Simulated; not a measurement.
**PH4+ (singlet): one geometry, many settings at a displaced geometry (v1)**

What do other methods and options give for PH4+ (singlet) at this geometry, and how long do they take?

The runs use an electronic-structure code, Gaussian basis; the settings change from run to run.

14 further runs of the same task are left out: 1 for a known fault of the program, 5 that didn't finish, 8 set aside as unsound or not needed.

## Step 1: The geometry

The geometry is a PBE0/def2-TZVP stationary point (not a proven minimum) with its atoms shifted at random (size 0.040 Å).

5 atoms, charge 1, spin multiplicity 1.

Atoms are counted from 1 here; the program's logs count them from 0.

Bond lengths: P1–H2 1.384 Å, P1–H3 1.317 Å, P1–H4 1.436 Å, P1–H5 1.395 Å. Angles: H2–P1–H3 109.9°, H2–P1–H4 111.7°, H2–P1–H5 113.6°, H3–P1–H4 107.7°, H3–P1–H5 108.6°, H4–P1–H5 105.0°.

## Step 2: BCCD(T) on UHF/6-31G

File in.yaml:

```yaml
crystal:
  periodic: [false, false, false]
  atoms:
    - {symbol: P, position_ang: [0.003092, -0.000113, 0.004732]}
    - {symbol: H, position_ang: [0.809432, 0.794028, 0.802080]}
    - {symbol: H, position_ang: [-0.760756, -0.763123, 0.759762]}
    - {symbol: H, position_ang: [-0.858877, 0.787259, -0.831836]}
    - {symbol: H, position_ang: [0.715190, -0.814703, -0.875414]}
basis:
  gaussian: {orbitals: 6-31G}
total_charge: 1
magnetization: {spin_polarized: true, initial_magnetization: 0}
hamiltonian: {pseudopotentials: {relativity: none}}
correlation: {method: bccd_t, electrons: valence}
scf: {omitted_lower_state_checks: [cluster_reference]}
```

Started as:

```
dft run in.yaml --threads 1 --pin off --events-out ev --progress --plain --max-ram 2393MiB
```

Output:

```text
Functional definition: HF
  name "HF"
  cite "Fock, Z. Phys. 61, 126 (1930) doi:10.1007/BF01340294"
  parent pbe
  exchange = exact_x
  correlation = 0
these checks for a lower state are left out or cut short: cluster_reference
268 factors; integrals over basis functions are off by at most 2.0e-4 eV
mean field evaluation 1: about -9324.7045 eV, gradient 7.0e0 eV
mean field evaluation 2: about -9324.7064 eV, gradient 7.0e0 eV
mean field evaluation 4: about -9325.1192 eV, gradient 3.2e-1 eV
mean field evaluation 8: about -9325.1205 eV, gradient 8.1e-7 eV
mean field -9325.12052808 eV, -342.6918586131 hartree, gradient 2.3e-6 eV, S^2 0.000000; 0 other end points of the search recorded, 0 dependent functions left out
5 core orbitals not correlated: weight in the atoms' cores, before any rotation towards them, 1.000 or more for the frozen orbitals, at most 0.000 for the correlated occupied ones
reference -9325.12052808 eV, -342.6918586131 hartree; 4, 4 occupied and 12, 12 virtual orbitals, 268 factors
second order -1.80938774 eV of doubles, -0.00000000 eV of singles
cycle   1  -2.24453234 eV  change   -4.4e-1 eV  update   4.9e-2
cycle   2  -2.44127887 eV  change   -2.0e-1 eV  update   1.8e-2
cycle   3  -2.44844079 eV  change   -7.2e-3 eV  update   2.8e-3
cycle   4  -2.44942855 eV  change   -9.9e-4 eV  update   6.8e-4
cycle   5  -2.44944485 eV  change   -1.6e-5 eV  update   1.7e-4
cycle   6  -2.44944213 eV  change    2.7e-6 eV  update   3.0e-5
cycle   7  -2.44945732 eV  change   -1.5e-5 eV  update   4.6e-6
cycle   8  -2.44945646 eV  change    8.6e-7 eV  update   9.4e-7
perturbative correction -0.02052382 eV, -0.0007542365 hartree
Total energy: -9327.59050836 eV, -342.7826287143 hartree
Checks for a lower state left out: cluster_reference
```

Run time: 0.42 s. Hardware: 1 thread of Arm Neoverse V1, shared host.

From the report: ⟨S²⟩ of the determinant 0.000 (pure singlet: 0.00); correlation -2.4700 eV; largest double amplitude 0.06.

## Step 3: NEVPT4(SD)(6,6)/6-31G

File in.yaml:

```yaml
crystal:
  periodic: [false, false, false]
  atoms:
    - {symbol: P, position_ang: [0.003092, -0.000113, 0.004732]}
    - {symbol: H, position_ang: [0.809432, 0.794028, 0.802080]}
    - {symbol: H, position_ang: [-0.760756, -0.763123, 0.759762]}
    - {symbol: H, position_ang: [-0.858877, 0.787259, -0.831836]}
    - {symbol: H, position_ang: [0.715190, -0.814703, -0.875414]}
basis:
  gaussian: {orbitals: 6-31G, fitting: {mean_field: def2-universal-jkfit}, point_charges: [{charge: -0.50, position_ang: [5.011, -0.548, -0.086]}]}
total_charge: 1
correlation: {method: fic_nevpt4_sd, electrons: all, active_space: {window: {electrons: 6, orbitals: 6}}}
scf: {lower_state_search: off}
```

Launched as before.

Output:

```text
Functional definition: HF
  name "HF"
  cite "Fock, Z. Phys. 61, 126 (1930) doi:10.1007/BF01340294"
  parent pbe
  exchange = exact_x
  correlation = 0
these checks for a lower state are left out or cut short: stability, starts, cluster_reference, orbital_swaps, neighbouring_geometries, increment
200 factors; integrals over basis functions are off by at most 9.1e-2 eV
mean field evaluation 1: about -9326.1384 eV, gradient 1.0e1 eV
mean field evaluation 2: about -9326.5287 eV, gradient 2.0e0 eV
mean field evaluation 4: about -9326.5520 eV, gradient 7.4e-2 eV
mean field -9326.55204762 eV, -342.7444659859 hartree, gradient 5.2e-7 eV, S^2 0.000000; 0 other end points of the search recorded, 0 dependent functions left out
reference -9326.55204762 eV, -342.7444659859 hartree; 9, 9 occupied and 12, 12 virtual orbitals, 200 factors
state -9327.96090081 eV, -342.7962403859 hartree
state -9327.96090081 eV, -342.7962403859 hartree; corrected -9329.06672286 eV, -342.8368785967 hartree
Total energy: -9329.06672286 eV, -342.8368785967 hartree
Checks for a lower state left out: stability, starts, cluster_reference, orbital_swaps, neighbouring_geometries, increment
```

It took 0.78 s on 1 thread of Arm Neoverse V1, shared host.

From the report: 400 determinants; active occupations 1.98, 1.97, 1.97, 0.03, 0.03, 0.02.

## Step 4: BCCD on UHF/6-31G*

File in.yaml:

```yaml
crystal:
  periodic: [false, false, false]
  atoms:
    - {symbol: P, position_ang: [0.003092, -0.000113, 0.004732]}
    - {symbol: H, position_ang: [0.809432, 0.794028, 0.802080]}
    - {symbol: H, position_ang: [-0.760756, -0.763123, 0.759762]}
    - {symbol: H, position_ang: [-0.858877, 0.787259, -0.831836]}
    - {symbol: H, position_ang: [0.715190, -0.814703, -0.875414]}
basis:
  gaussian: {orbitals: "6-31G*", point_charges: [{charge: 0.50, position_ang: [3.731, 0.937, 0.754]}]}
total_charge: 1
magnetization: {spin_polarized: true, initial_magnetization: 0}
correlation: {method: bccd, electrons: outside_noble_gas}
accuracy: high
```

Same command.

Output, shortened:

```text
Functional definition: HF
  name "HF"
  cite "Fock, Z. Phys. 61, 126 (1930) doi:10.1007/BF01340294"
  parent pbe
[...]
530 factors; integrals over basis functions are off by at most 3.3e-9 eV
[...]
mean field -9325.06189287 eV, -342.6897038088 hartree, gradient 1.1e-8 eV, S^2 0.000000; 0 other end points of the search recorded, 0 dependent functions left out
5 core orbitals not correlated: weight in the atoms' cores, before any rotation towards them, 1.000 or more for the frozen orbitals, at most 0.000 for the correlated occupied ones
reference -9325.06189287 eV, -342.6897038088 hartree; 4, 4 occupied and 18, 18 virtual orbitals, 530 factors
second order -2.70013123 eV of doubles, -0.00000000 eV of singles
cycle   1  -3.20725552 eV  change   -5.1e-1 eV  update   5.2e-2
[...]
cycle  17  -3.40003533 eV  change  -1.4e-10 eV  update  2.8e-10
Total energy: -9328.46192819 eV, -342.8146528025 hartree
```

Wall time 0.7 s (1 thread of Arm Neoverse V1, shared host).

From the report: ⟨S²⟩ of the determinant 0.000 (pure singlet: 0.00); correlation -3.4000 eV; largest double amplitude 0.05.

## Step 5: BCCD(T) on UHF/def2-SVPD

Edit in.yaml of step 4 so:

```diff
@@ -9,6 +9,6 @@
 basis:
-  gaussian: {orbitals: "6-31G*", point_charges: [{charge: 0.50, position_ang: [3.731, 0.937, 0.754]}]}
+  gaussian: {orbitals: def2-SVPD}
 total_charge: 1
 magnetization: {spin_polarized: true, initial_magnetization: 0}
-correlation: {method: bccd, electrons: outside_noble_gas}
-accuracy: high
+correlation: {method: bccd_t, electrons: outside_noble_gas}
+scf: {omitted_lower_state_checks: [cluster_reference]}
```

Launched as before.

Output, shortened:

```text
Functional definition: HF
  name "HF"
  cite "Fock, Z. Phys. 61, 126 (1930) doi:10.1007/BF01340294"
  parent pbe
[...]
534 factors; integrals over basis functions are off by at most 1.0e-3 eV
[...]
mean field -9324.79325151 eV, -342.6798314212 hartree, gradient 2.2e-6 eV, S^2 0.000000; 0 other end points of the search recorded, 0 dependent functions left out
5 core orbitals not correlated: weight in the atoms' cores, before any rotation towards them, 1.000 or more for the frozen orbitals, at most 0.000 for the correlated occupied ones
reference -9324.79325151 eV, -342.6798314212 hartree; 4, 4 occupied and 47, 47 virtual orbitals, 534 factors
second order -3.61249044 eV of doubles, -0.00000000 eV of singles
cycle   1  -4.22433285 eV  change   -6.1e-1 eV  update   5.2e-2
[...]
cycle   8  -4.42341594 eV  change   -3.3e-6 eV  update   3.5e-6
perturbative correction -0.09786999 eV, -0.0035966559 hartree
Total energy: -9329.31453745 eV, -342.8459856146 hartree
Checks for a lower state left out: cluster_reference
```

Run time: 1.7 s. Hardware: 1 thread of Arm Neoverse V1, shared host.

From the report: ⟨S²⟩ of the determinant 0.000 (pure singlet: 0.00); correlation -4.5213 eV; largest double amplitude 0.04.

## Step 6: CASSCF(2,6)/cc-pVDZ

Edit in.yaml of step 5 so:

```diff
@@ -9,6 +9,6 @@
 basis:
-  gaussian: {orbitals: def2-SVPD}
+  gaussian: {orbitals: cc-pVDZ, fitting: {mean_field: def2-universal-jkfit}}
 total_charge: 1
-magnetization: {spin_polarized: true, initial_magnetization: 0}
-correlation: {method: bccd_t, electrons: outside_noble_gas}
-scf: {omitted_lower_state_checks: [cluster_reference]}
+correlation: {active_space: {window: {electrons: 2, orbitals: 6}}}
+accuracy: high
+output: {forces: true}
```

The command is unchanged.

Output, shortened:

```text
Functional definition: HF
  name "HF"
  cite "Fock, Z. Phys. 61, 126 (1930) doi:10.1007/BF01340294"
  parent pbe
[...]
200 factors; integrals over basis functions are off by at most 3.7e-1 eV
[...]
mean field -9327.52366316 eV, -342.7801721987 hartree, gradient 1.3e-8 eV, S^2 0.000000; 0 other end points of the search recorded, 0 dependent functions left out
reference -9327.52366316 eV, -342.7801721987 hartree; 9, 9 occupied and 29, 29 virtual orbitals, 200 factors
state -9328.31030375 eV, -342.8090807072 hartree
[...]
Total energy: -9328.31030375 eV, -342.8090807072 hartree
Atom 0 at     0.003092    -0.000113     0.004732 Å, force     0.307297     1.419388    -2.269806 eV/Å
Atom 1 at     0.809432     0.794028     0.802080 Å, force     0.281610     0.164767     0.054161 eV/Å
Atom 2 at    -0.760756    -0.763123     0.759762 Å, force    -1.353642    -1.417785     1.492423 eV/Å
Atom 3 at    -0.858877     0.787259    -0.831836 Å, force     0.454463    -0.167851     0.552369 eV/Å
Atom 4 at     0.715190    -0.814703    -0.875414 Å, force     0.310272     0.001480     0.170853 eV/Å
Dipole moment:     0.015165     0.010628     0.002360 e Å
```

Run time: 2.2 s. Hardware: 1 thread of Arm Neoverse V1, shared host.

From the report: 36 determinants; active occupations 1.97, 0.02, 0.01, 0.00, 0.00, 0.00.

## Step 7: CISD/def2-mTZVP

Edit in.yaml of step 6 so:

```diff
@@ -9,6 +9,4 @@
 basis:
-  gaussian: {orbitals: cc-pVDZ, fitting: {mean_field: def2-universal-jkfit}}
+  gaussian: {orbitals: def2-mTZVP}
 total_charge: 1
-correlation: {active_space: {window: {electrons: 2, orbitals: 6}}}
-accuracy: high
-output: {forces: true}
+correlation: {active_space: {ras: {orbitals: [9, 0, 25], electrons: 18, max_holes: 2, max_particles: 2}, fixed_orbitals: true}}
```

Launched as before.

Output:

```text
Functional definition: HF
  name "HF"
  cite "Fock, Z. Phys. 61, 126 (1930) doi:10.1007/BF01340294"
  parent pbe
  exchange = exact_x
  correlation = 0
321 factors; integrals over basis functions are off by at most 7.0e-4 eV
mean field evaluation 1: about -9326.5475 eV, gradient 1.3e1 eV
mean field evaluation 2: about -9326.5484 eV, gradient 1.3e1 eV
mean field evaluation 4: about -9327.4279 eV, gradient 1.2e0 eV
mean field evaluation 8: about -9327.4372 eV, gradient 2.2e-6 eV
mean field -9327.43722937 eV, -342.7769958155 hartree, gradient 1.4e-6 eV, S^2 0.000000; 0 other end points of the search recorded, 0 dependent functions left out
reference -9327.43722937 eV, -342.7769958155 hartree; 9, 9 occupied and 25, 25 virtual orbitals, 321 factors
state -9331.56196041 eV, -342.9285768851 hartree
Total energy: -9331.56196041 eV, -342.9285768851 hartree
```

Run time: 1.6 s. Hardware: 1 thread of Arm Neoverse V1, shared host.

From the report: 72,676 determinants.

## Step 8: The runs in one table

| level | correlated | functions | energy (eV) | time |
| --- | --- | --- | --- | --- |
| BCCD(T) on UHF/6-31G | valence | 21 | -9327.5905 | 0.42 s |
| NEVPT4(SD)(6,6)/6-31G (beside a point charge) | all | 21 | -9329.0667 | 0.78 s |
| BCCD on UHF/6-31G* (beside a point charge) | outside noble gas | 27 | -9328.4619 | 0.7 s |
| BCCD(T) on UHF/def2-SVPD | outside noble gas | 56 | -9329.3145 | 1.7 s |
| CASSCF(2,6)/cc-pVDZ |  | 38 | -9328.3103 | 2.2 s |
| CISD/def2-mTZVP | all | 34 | -9331.5620 | 1.6 s |

## Step 9: Results

| quantity | value |
| --- | --- |
| runs | 6 |
| quickest | BCCD(T) on UHF/6-31G, 0.42 s |
| slowest | CASSCF(2,6)/cc-pVDZ, 2.2 s |

**Reading.** Total energies in different bases, with other cores or another treatment of relativity can't be set against each other. CASSCF(2,6)/cc-pVDZ took 5 times as long as BCCD(T) on UHF/6-31G; the jobs differ in more than the method.
